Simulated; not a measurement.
**OCS (carbonyl sulfide): levels of theory compared**

Wanted: a comparison of 6 runs (HF/STO-3G, BLYP/STO-3G, CAM-B3LYP/STO-3G, UB3LYP/STO-3G, UPBE0/STO-3G, wB97X/STO-3G) of OCS (carbonyl sulfide). 

The calculation is run with an electronic-structure code.

50 further runs of the same task are left out: 2 that didn't finish, 48 set aside as unsound or not needed.

**Experimental background.**

Microwave absorption spectroscopy gives ground-state bond lengths of $116 \pm 2$ pm for O–C and $156 \pm 3$ pm for C–S, quoted from earlier work [4]. These margins are unusually wide for microwave work on so small a molecule.

Laser-induced electron diffraction images the molecule within femtoseconds of ionization. For a cold beam of nearly pure ground-state OCS, a fit of scattering theory to the data gives $115 \pm 3$ pm for O–C and $155 \pm 4$ pm for C–S [4]. Both agree with the microwave values within the uncertainties. Freeing the O–S distance in the fit gives 270 pm, which the source takes as a linear molecule without sign of stretching [4].

Infrared spectroscopy of ices gives band positions for OCS in condensed surroundings. The C–O stretch lies at $2049\ \mathrm{cm^{-1}}$ in solid OCS on compact amorphous solid water at 10 K [2], and near $2040\ \mathrm{cm^{-1}}$ for OCS formed in irradiated CO:H$_2$S ice at 6 and 25 K [3]. In irradiated $^{13}$C$^{18}$O:CS$_2$ ice at 7 K, $^{18}$O$^{13}$CS is clearly identified at $1955\ \mathrm{cm^{-1}}$, whereas the $^{18}$OCS feature at $2009\ \mathrm{cm^{-1}}$ overlaps with C$_3$S$_2$ bands [3]. A band at $860\ \mathrm{cm^{-1}}$, seen when OCS and H atoms are codeposited on the water ice at 10 K, is assigned to the C–S stretch [2]. A harmonic calculation on the free molecule should place the C–O stretch higher, because anharmonicity lowers the fundamental by roughly $30\ \mathrm{cm^{-1}}$ and the ice lowers it further.

Infrared measurements in liquid argon give complexation enthalpies, from which energies for the isolated tetrel-bonded complexes are derived with large computed solvation, thermal and zero-point corrections: $-14.1 \pm 0.9$ kJ/mol with trimethylamine and $-13.6 \pm 1.2$ kJ/mol with dimethyl ether [1]. The difference lies within the uncertainties.

The experimental dipole moment, quoted from earlier work, is 0.715 D, described as pointing from O to S [1].

Sources

[1] "A Combined Experimental/Quantum-Chemical Study of Tetrel, Pnictogen, and Chalcogen Bonds of Linear Triatomic Molecules" (2021, doi:10.3390/molecules26226767)
[2] "Successive H-atom addition to solid OCS on compact amorphous solid water" (2021, arXiv:2109.02296)
[3] "Ice origins of OCS and chemistry of CS2-bearing ice mantles" (2024, arXiv:2410.07736)
[4] "Atomic-resolution imaging of carbonyl sulfide by laser-induced electron diffraction" (2019, arXiv:1905.03541)

The runs below aren't set against these values.

## (1) Starting point

The species is OCS (3 atoms), meant as a singlet with charge 0. As SMILES, `O=C=S`. The C2–O1 distance was set to 2.881 Å, away from the relaxed value. At this shape a bond of the SMILES string is far longer than usual.

Bond lengths: C2–S3 1.558 Å.

## (2) A single-point energy at HF/STO-3G (run 1)

Input file input.yaml:

```yaml
basis:
  gaussian: {orbitals: STO-3G}
crystal:
  periodic: [false, false, false]
  atoms:
    - {symbol: O, position_ang: [2.159864, 1.603324, 1.363754]}
    - {symbol: C, position_ang: [0.096740, 0.071800, 0.061080]}
    - {symbol: S, position_ang: [-1.018720, -0.756210, -0.643230]}
hamiltonian: {xc: hf}
accuracy: high
```

Command:

```bash
dft run input.yaml --threads 1 --pin off --max-ram 3480MiB --events-out events.jsonl --progress --plain --runs-dir runs
```

The program printed:

```text
Warning: RAYON_NUM_THREADS=1 ignored (pool sized by the plan → 1); use --threads N
Functional definition: HF
  name "HF"
  exchange = exact_x
  correlation = 0
304 factors; integrals over basis functions are off by at most 1.9e-8 eV
mean field evaluation 1: about -13679.8802 eV, gradient 5.9e1 eV
mean field evaluation 2: about -13679.8806 eV, gradient 5.9e1 eV
mean field evaluation 4: about -13663.8901 eV, gradient 3.9e1 eV
mean field evaluation 8: about -13718.1362 eV, gradient 2.9e0 eV
mean field evaluation 16: about -13718.1222 eV, gradient 4.7e-1 eV
mean field evaluation 32: about -13718.0245 eV, gradient 2.2e-2 eV
mean field evaluation 64: about -13706.9099 eV, gradient 4.6e0 eV
mean field evaluation 96: about -13690.4442 eV, gradient 1.7e1 eV
mean field -13718.22275240 eV, -504.1353876054 hartree, gradient 3.0e-8 eV, S^2 0.000000; 3 other end points of the search recorded, 0 dependent functions left out
reference -13718.22275240 eV, -504.1353876054 hartree; 15, 15 occupied and 4, 4 virtual orbitals, 304 factors
Total energy: -13718.22275240 eV, -504.1353876054 hartree
```

Wall time 0.12 s (1 thread of Intel Xeon 6975P-C (Granite Rapids), shared host).

## (3) A single-point energy at BLYP/STO-3G (run 2)

Input file job.yaml:

```yaml
crystal:
  periodic: [false, false, false]
  atoms:
    - {symbol: O, position_ang: [2.159864, 1.603324, 1.363754]}
    - {symbol: C, position_ang: [0.096740, 0.071800, 0.061080]}
    - {symbol: S, position_ang: [-1.018720, -0.756210, -0.643230]}
basis:
  gaussian:
    orbitals: STO-3G
hamiltonian:
  xc: {name: BLYP}
accuracy: high
```

Command:

```bash
dft run job.yaml --threads 1 --pin off --max-ram 3480MiB --events-out events.jsonl --progress --plain --runs-dir runs
```

The program printed:

```text
Warning: RAYON_NUM_THREADS=1 ignored (pool sized by the plan → 1); use --threads N
Functional definition: BLYP
  name "BLYP"
  parameter beta = 0.0042
  parameter a = 0.04918
  parameter b = 0.132
  parameter c = 0.2533
  parameter d = 0.349
  exchange = b88_x(beta = beta)
  correlation = lyp_c(a = a, b = b, c = c, d = d)
304 factors; integrals over basis functions are off by at most 1.9e-8 eV
mean field evaluation 1: about -13743.5270 eV, gradient 2.9e1 eV
mean field evaluation 2: about -13538.0875 eV, gradient 5.0e1 eV
mean field evaluation 4: about -13745.8718 eV, gradient 8.0e0 eV
mean field evaluation 8: about -13745.8719 eV, gradient 8.0e0 eV
mean field evaluation 16: about -13746.4741 eV, gradient 1.0e-3 eV
mean field evaluation 32: about -13694.5571 eV, gradient 4.3e1 eV
mean field -13746.47408443 eV, -505.1736049081 hartree, gradient 8.3e-9 eV, S^2 0.000000; 5 other end points of the search recorded, 0 dependent functions left out
reference -13746.47411494 eV, -505.1736060291 hartree; 15, 15 occupied and 4, 4 virtual orbitals, 304 factors
Total energy: -13746.47411494 eV, -505.1736060291 hartree
```

Run time: 1.2 s. Hardware: 1 thread of Intel Xeon 6975P-C (Granite Rapids), shared host.

Runs 3 to 5 aren't shown in full; the table further down has their settings and results.

## (4) The energy at wB97X/STO-3G (run 6)

Input file run.yaml:

```yaml
crystal:
  periodic: [false, false, false]
  atoms:
    - {symbol: O, position_ang: [2.159864, 1.603324, 1.363754]}
    - {symbol: C, position_ang: [0.096740, 0.071800, 0.061080]}
    - {symbol: S, position_ang: [-1.018720, -0.756210, -0.643230]}
basis:
  gaussian:
    orbitals: STO-3G
hamiltonian:
  xc: {name: wB97X}
accuracy: high
```

Command:

```bash
dft run run.yaml --threads 1 --pin off --max-ram 3480MiB --events-out events.jsonl --progress --plain --runs-dir runs
```

The program printed, cut to the lines that bear on the results:

```text
Warning: RAYON_NUM_THREADS=1 ignored (pool sized by the plan → 1); use --threads N
Functional definition: wB97X
  name "wB97X"
[...]
      + exact_x_lr(omega)
[...]
      + integral(e_c_pw_opposite_spin*poly(b97_u_opposite, 1, cos1, cos2, cos3, cos4))
304 factors; integrals over basis functions are off by at most 1.9e-8 eV
128 factors; integrals over basis functions are off by at most 7.6e-10 eV
[...]
mean field -13747.83518327 eV, -505.2236243677 hartree, gradient 5.4e-8 eV, S^2 0.000000; 4 other end points of the search recorded, 0 dependent functions left out
reference -13747.83518224 eV, -505.2236243298 hartree; 15, 15 occupied and 4, 4 virtual orbitals, 304 factors
Total energy: -13747.83518224 eV, -505.2236243298 hartree
```

It took 3.6 s on 1 thread of Intel Xeon 6975P-C (Granite Rapids), shared host; peak memory 0.23 GiB.

## (5) Overview of the runs

```csv
run,level,energy (Eh),wall time
1,HF/STO-3G,-504.135388,0.12 s
2,BLYP/STO-3G,-505.173606,1.2 s
3,CAM-B3LYP/STO-3G,-505.163266,0.7 s
4,UB3LYP/STO-3G,-505.318608,11 s
5,UPBE0/STO-3G,-505.084343,12 s
6,wB97X/STO-3G,-505.223624,3.6 s
```

## (6) Outcome

```
           quantity          value
run 6: total energy  -505.22362 Eh
```

Totals of different functionals can't be ranked against each other. In runs 1, 2, 3, 4, 5, 6 the basis is minimal, so the values are rough. In runs 1, 2, 3, 6 a closed-shell determinant meets a far-stretched bond, which it describes badly. Spin contamination of the reference: run 5 ⟨S²⟩ = 1.00, run 4 ⟨S²⟩ = 1.00. Where it is this large, the reference is a mixture of spin states, and values that rest on it are in doubt. All runs together took 28 s, the longest 12 s.
